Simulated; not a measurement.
**CH₄Si+ (doublet): correlated methods under varied settings**

Aim: run CH₄Si+ (doublet) at one geometry under a spread of methods and options, and see what each costs and gives.

The runs use an electronic-structure code, Gaussian basis; the settings change from run to run.

17 further runs of the same task are left out: 4 that didn't finish, 13 set aside as unsound or not needed. Runs told in other sessions of the task aren't counted.

### 1 The system

The geometry is a PBE0/def2-TZVP stationary point (not a proven minimum) of the parent state, kept for this charge and spin.

6 atoms, charge 1, spin multiplicity 2.

Atoms are counted from 1 here; the program's logs count them from 0.

Bond lengths: Si1–C2 1.885 Å, Si1–H3 1.491 Å, C2–H4 1.091 Å, C2–H5 1.093 Å, C2–H6 1.093 Å. Angles: C2–Si1–H3 119.0°, Si1–C2–H4 109.8°, Si1–C2–H5 110.6°, Si1–C2–H6 110.6°, H4–C2–H5 108.2°, H4–C2–H6 108.2°, H5–C2–H6 109.3°.

### 2 CCSD on UHF/def2-SVP

File in.yaml:

```yaml
crystal:
  periodic: [false, false, false]
  atoms:
    - {symbol: Si, position_ang: [0.000000, -0.086402, 0.646481]}
    - {symbol: C, position_ang: [0.000000, 0.079187, -1.230736]}
    - {symbol: H, position_ang: [0.000000, 1.148798, 1.480897]}
    - {symbol: H, position_ang: [0.000000, -0.911108, -1.689492]}
    - {symbol: H, position_ang: [0.890815, 0.613122, -1.569773]}
    - {symbol: H, position_ang: [-0.890815, 0.613122, -1.569773]}
basis:
  gaussian: {orbitals: def2-SVP}
total_charge: 1
magnetization: {spin_polarized: true, initial_magnetization: 1}
correlation: {method: ccsd, electrons: valence, diis_vectors: 12}
scf: {lower_state_search: off}
output: {forces: true}
```

On the command line:

```
$ dft run in.yaml --threads 1 --pin off --events-out ev --progress --plain --max-ram 2393MiB
```

The program printed (excerpt; [...] marks lines left out):

```text
Functional definition: HF
  name "HF"
  cite "Fock, Z. Phys. 61, 126 (1930) doi:10.1007/BF01340294"
  parent pbe
[...]
523 factors; integrals over basis functions are off by at most 1.1e-3 eV
[...]
mean field -8943.72757965 eV, -328.6759262759 hartree, gradient 7.3e-6 eV, S^2 0.755259; 0 other end points of the search recorded, 0 dependent functions left out
6 core orbitals not correlated: weight in the atoms' cores, before any rotation towards them, 1.000 or more for the frozen orbitals, at most 0.000 for the correlated occupied ones
reference -8943.72757965 eV, -328.6759262759 hartree; 6, 5 occupied and 40, 41 virtual orbitals, 523 factors
second order -5.56805210 eV of doubles, -0.00000000 eV of singles
cycle   1  -6.18022923 eV  change   -6.1e-1 eV  update   6.1e-2
[...]
cycle  12  -6.44937584 eV  change    2.4e-7 eV  update   7.4e-7
[...]
Total energy: -8950.17695549 eV, -328.9129364664 hartree
Atom 0 at     0.000000    -0.086402     0.646481 Å, force     0.000000     0.379764    -0.731845 eV/Å
Atom 1 at     0.000000     0.079187    -1.230736 Å, force    -0.000000    -0.672789     0.672884 eV/Å
Atom 2 at     0.000000     1.148798     1.480897 Å, force    -0.000000    -0.084645     0.060745 eV/Å
Atom 3 at     0.000000    -0.911108    -1.689492 Å, force    -0.000000    -0.308995    -0.135883 eV/Å
Atom 4 at     0.890815     0.613122    -1.569773 Å, force     0.375410     0.343332     0.067049 eV/Å
Atom 5 at    -0.890815     0.613122    -1.569773 Å, force    -0.375410     0.343332     0.067049 eV/Å
Dipole moment:    -0.000000    -0.013899     0.284139 e Å
Checks for a lower state left out: starts, cluster_reference, orbital_swaps, neighbouring_geometries, increment
```

Wall time 3.2 s (1 thread of AMD EPYC 7B13, shared host).

From the report: ⟨S²⟩ of the determinant 0.755 (pure doublet: 0.75); correlation -6.4494 eV; T1 0.014; largest double amplitude 0.05.

### 3 CCSD on ROHF/cc-pVDZ

in.yaml: that of step 2 with these lines changed.

```diff
@@ -10,7 +10,6 @@
 basis:
-  gaussian: {orbitals: def2-SVP}
+  gaussian: {orbitals: cc-pVDZ}
 total_charge: 1
-magnetization: {spin_polarized: true, initial_magnetization: 1}
+magnetization: {spin_polarized: false, initial_magnetization: 1}
 correlation: {method: ccsd, electrons: valence, diis_vectors: 12}
-scf: {lower_state_search: off}
-output: {forces: true}
+accuracy: high
```

Same command.

The program printed (excerpt; [...] marks lines left out):

```text
Functional definition: HF
  name "HF"
  cite "Fock, Z. Phys. 61, 126 (1930) doi:10.1007/BF01340294"
  parent pbe
[...]
1185 factors; integrals over basis functions are off by at most 3.5e-9 eV
[...]
mean field -8947.05082765 eV, -328.7980533874 hartree, gradient 1.6e-8 eV, S^2 0.750000; 1 other end points of the search recorded, 0 dependent functions left out
determinant -8947.05082765 eV, -328.7980533874 hartree, with singles and doubles -8953.57826193 eV, -329.0379321727 hartree
determinant -8944.65076443 eV, -328.7098526908 hartree, with singles and doubles -8951.53859957 eV, -328.9629759633 hartree
6 core orbitals not correlated: weight in the atoms' cores, before any rotation towards them, 1.000 or more for the frozen orbitals, at most 0.000 for the correlated occupied ones
reference -8947.05082765 eV, -328.7980533874 hartree; 6, 5 occupied and 40, 41 virtual orbitals, 1185 factors
second order -5.59244435 eV of doubles, -0.02755001 eV of singles
cycle   1  -6.52750134 eV  change   -6.7e-5 eV  update   5.2e-4
[...]
cycle  19  -6.52754822 eV  change  -3.6e-10 eV  update  3.7e-10
Total energy: -8953.57837588 eV, -329.0379363600 hartree
```

It took 4.3 s on 1 thread of AMD EPYC 7B13, shared host.

From the report: correlation -6.5275 eV; T1 0.018; largest double amplitude 0.05.

### 4 MP2 on ROHF/def2-mTZVP

in.yaml: that of step 3 with these lines changed.

```diff
@@ -10,6 +10,6 @@
 basis:
-  gaussian: {orbitals: cc-pVDZ}
+  gaussian: {orbitals: def2-mTZVP}
 total_charge: 1
 magnetization: {spin_polarized: false, initial_magnetization: 1}
-correlation: {method: ccsd, electrons: valence, diis_vectors: 12}
-accuracy: high
+correlation: {method: mp2, electrons: all}
+output: {forces: true}
```

Same command.

The program printed (excerpt; [...] marks lines left out):

```text
Functional definition: HF
  name "HF"
  cite "Fock, Z. Phys. 61, 126 (1930) doi:10.1007/BF01340294"
  parent pbe
[...]
502 factors; integrals over basis functions are off by at most 1.1e-3 eV
[...]
mean field -8947.22481656 eV, -328.8044473619 hartree, gradient 8.4e-7 eV, S^2 0.750000; 0 other end points of the search recorded, 0 dependent functions left out
[...]
reference -8947.22481656 eV, -328.8044473619 hartree; 12, 11 occupied and 41, 42 virtual orbitals, 502 factors
second order -6.45859685 eV of doubles, -0.02501688 eV of singles
[...]
Total energy: -8953.70843029 eV, -329.0427157717 hartree
Atom 0 at     0.000000    -0.086402     0.646481 Å, force     0.000000     0.489221    -0.961851 eV/Å
Atom 1 at     0.000000     0.079187    -1.230736 Å, force    -0.000000    -0.701912     0.690682 eV/Å
Atom 2 at     0.000000     1.148798     1.480897 Å, force     0.000000    -0.174171    -0.008792 eV/Å
Atom 3 at     0.000000    -0.911108    -1.689492 Å, force     0.000000     0.134135     0.000315 eV/Å
Atom 4 at     0.890815     0.613122    -1.569773 Å, force    -0.005829     0.126363     0.139823 eV/Å
Atom 5 at    -0.890815     0.613122    -1.569773 Å, force     0.005829     0.126363     0.139823 eV/Å
Dipole moment:     0.000000    -0.017910     0.296612 e Å
```

Run time: 0.91 s. Hardware: 1 thread of AMD EPYC 7B13, shared host.

### 5 CCSD(T)/cc-pVDZ

in.yaml: that of step 4 with these lines changed.

```diff
@@ -10,6 +10,7 @@
 basis:
-  gaussian: {orbitals: def2-mTZVP}
+  gaussian: {orbitals: cc-pVDZ}
 total_charge: 1
-magnetization: {spin_polarized: false, initial_magnetization: 1}
-correlation: {method: mp2, electrons: all}
+magnetization: {spin_polarized: true, initial_magnetization: 1}
+hamiltonian: {xc: {name: PBE0}}
+correlation: {method: ccsd_t, electrons: outside_noble_gas}
 output: {forces: true}
```

The command is unchanged.

The program printed (excerpt; [...] marks lines left out):

```text
Functional definition: PBE0
  name "PBE0"
  cite "Adamo & Barone, J. Chem. Phys. 110, 6158 (1999) doi:10.1063/1.478522"
  cite "Perdew, Burke & Ernzerhof, Phys. Rev. Lett. 77, 3865 (1996) doi:10.1103/PhysRevLett.77.3865"
  parent pbe
[...]
487 factors; integrals over basis functions are off by at most 1.3e-3 eV
[...]
mean field -8964.99282482 eV, -329.4574096218 hartree, gradient 8.3e-7 eV, S^2 0.752079; 0 other end points of the search recorded, 0 dependent functions left out
6 core orbitals not correlated: weight in the atoms' cores, before any rotation towards them, 1.000 or more for the frozen orbitals, at most 0.000 for the correlated occupied ones
reference -8946.81494050 eV, -328.7893846943 hartree; 6, 5 occupied and 40, 41 virtual orbitals, 487 factors
second order -5.80491613 eV of doubles, -0.17185378 eV of singles
cycle   1  -6.46870536 eV  change   -5.0e-1 eV  update   5.8e-2
[...]
cycle  13  -6.70527536 eV  change    3.0e-7 eV  update   6.0e-7
perturbative correction -0.19084368 eV, -0.0070133758 hartree
[...]
Total energy: -8953.71105954 eV, -329.0428123947 hartree
Atom 0 at     0.000000    -0.086402     0.646481 Å, force    -0.000000     0.183585    -0.592025 eV/Å
Atom 1 at     0.000000     0.079187    -1.230736 Å, force     0.000000    -0.683706     0.516332 eV/Å
Atom 2 at     0.000000     1.148798     1.480897 Å, force     0.000000     0.097676     0.180658 eV/Å
Atom 3 at     0.000000    -0.911108    -1.689492 Å, force     0.000000    -0.480862    -0.193799 eV/Å
Atom 4 at     0.890815     0.613122    -1.569773 Å, force     0.535337     0.441653     0.044417 eV/Å
Atom 5 at    -0.890815     0.613122    -1.569773 Å, force    -0.535337     0.441653     0.044417 eV/Å
Dipole moment:     0.000000    -0.008972     0.251558 e Å
```

It took 7 s on 1 thread of AMD EPYC 7B13, shared host.

From the report: ⟨S²⟩ of the determinant 0.752 (pure doublet: 0.75); correlation -6.8961 eV; T1 0.013; largest double amplitude 0.05. The orbitals are Kohn-Sham ones, so correlation energy and T1 don't compare with those on Hartree-Fock orbitals.

### 6 CASSCF(5,8)/6-31G

in.yaml: that of step 5 with these lines changed.

```diff
@@ -10,7 +10,5 @@
 basis:
-  gaussian: {orbitals: cc-pVDZ}
+  gaussian: {orbitals: 6-31G}
 total_charge: 1
-magnetization: {spin_polarized: true, initial_magnetization: 1}
-hamiltonian: {xc: {name: PBE0}}
-correlation: {method: ccsd_t, electrons: outside_noble_gas}
-output: {forces: true}
+magnetization: {spin_polarized: false, initial_magnetization: 1}
+correlation: {active_space: {window: {electrons: 5, orbitals: 8}}}
```

The command is unchanged.

The program printed:

```text
Functional definition: HF
  name "HF"
  cite "Fock, Z. Phys. 61, 126 (1930) doi:10.1007/BF01340294"
  parent pbe
  exchange = exact_x
  correlation = 0
395 factors; integrals over basis functions are off by at most 2.1e-4 eV
mean field evaluation 1: about -8941.7265 eV, gradient 3.4e1 eV
mean field evaluation 2: about -8941.7246 eV, gradient 3.4e1 eV
mean field evaluation 4: about -8945.3280 eV, gradient 2.0e0 eV
mean field evaluation 8: about -8945.3704 eV, gradient 4.5e-5 eV
mean field -8945.37040625 eV, -328.7362990398 hartree, gradient 7.7e-7 eV, S^2 0.750000; 0 other end points of the search recorded, 0 dependent functions left out
reference -8945.37040625 eV, -328.7362990398 hartree; 12, 11 occupied and 18, 19 virtual orbitals, 395 factors
state -8946.54998389 eV, -328.7796477186 hartree
Total energy: -8946.54998389 eV, -328.7796477186 hartree
```

Wall time 4.2 s (1 thread of AMD EPYC 7B13, shared host).

From the report: 1,568 determinants; active occupations 1.98, 1.97, 1.00, 0.02, 0.02, 0.01, 0.00, 0.00.

### 7 CCSD/cc-pVDZ

in.yaml: that of step 6 with these lines changed.

```diff
@@ -10,5 +10,8 @@
 basis:
-  gaussian: {orbitals: 6-31G}
+  gaussian: {orbitals: cc-pVDZ}
 total_charge: 1
-magnetization: {spin_polarized: false, initial_magnetization: 1}
-correlation: {active_space: {window: {electrons: 5, orbitals: 8}}}
+magnetization: {spin_polarized: true, initial_magnetization: 1}
+hamiltonian: {xc: {name: r2SCAN}}
+correlation: {method: ccsd, electrons: all}
+accuracy: high
+scf: {lower_state_search: off}
```

Same command.

The program printed (excerpt; [...] marks lines left out):

```text
Functional definition: r2SCAN
  name "r2SCAN"
  cite "Furness, Kaplan, Ning, Perdew & Sun, J. Phys. Chem. Lett. 11, 8208 (2020) doi:10.1021/acs.jpclett.0c02405"
  cite "Furness, Kaplan, Ning, Perdew & Sun, J. Phys. Chem. Lett. 11, 9248 (2020) doi:10.1021/acs.jpclett.0c03077"
  parent r2scan
[...]
1185 factors; integrals over basis functions are off by at most 3.5e-9 eV
[...]
mean field -8968.19998679 eV, -329.5752706501 hartree, gradient 2.9e-8 eV, S^2 0.752918; 0 other end points of the search recorded, 0 dependent functions left out
reference -8946.75569554 eV, -328.7872074822 hartree; 12, 11 occupied and 40, 41 virtual orbitals, 1185 factors
second order -6.10499384 eV of doubles, -0.25647638 eV of singles
cycle   1  -6.80731160 eV  change   -4.5e-1 eV  update   5.8e-2
[...]
cycle  22  -7.04912111 eV  change  -5.6e-10 eV  update   1.6e-9
Total energy: -8953.80481665 eV, -329.0462579050 hartree
Checks for a lower state left out: stability, starts, cluster_reference, orbital_swaps, neighbouring_geometries, increment
```

Wall time 8.5 s (1 thread of AMD EPYC 7B13, shared host); peak memory 0.3 GiB.

From the report: ⟨S²⟩ of the determinant 0.753 (pure doublet: 0.75); correlation -7.0491 eV; T1 0.011; largest double amplitude 0.05. The orbitals are Kohn-Sham ones, so correlation energy and T1 don't compare with those on Hartree-Fock orbitals.

### 8 The runs in one table

Where basis and cores are those of an earlier UCCSDT(Q)/cc-pVDZ run (-8953.7902 eV), and the records show the same count of frozen orbitals and kind of state, the miss against it is given; a blank cell means that this couldn't be shown.

| level | correlated | functions | energy (eV) | from UCCSDT(Q) (meV) | time |
| --- | --- | --- | --- | --- | --- |
| CCSD on UHF/def2-SVP | valence | 52 | -8950.1770 |  | 3.2 s |
| CCSD on ROHF/cc-pVDZ | valence | 52 | -8953.5784 | 211.8 | 4.3 s |
| MP2 on ROHF/def2-mTZVP | all | 53 | -8953.7084 |  | 0.91 s |
| CCSD(T)/cc-pVDZ (on PBE0 orbitals) | outside noble gas | 52 | -8953.7111 | 79.1 | 7 s |
| CASSCF(5,8)/6-31G |  | 30 | -8946.5500 |  | 4.2 s |
| CCSD/cc-pVDZ (on r2SCAN orbitals) | all | 52 | -8953.8048 |  | 8.5 s |

### 9 Summary of results

```
quantity                                     value
    runs                                         6
quickest            MP2 on ROHF/def2-mTZVP, 0.91 s
 slowest  CCSD/cc-pVDZ (on r2SCAN orbitals), 8.5 s
```

Total energies in different bases, with other cores or another treatment of relativity can't be set against each other. CCSD/cc-pVDZ (on r2SCAN orbitals) took 9 times as long as MP2 on ROHF/def2-mTZVP; the jobs differ in more than the method. Among the correlated runs with a miss given, it spans +79 to +212 meV. Cores frozen from Kohn-Sham orbitals shift the total energy.
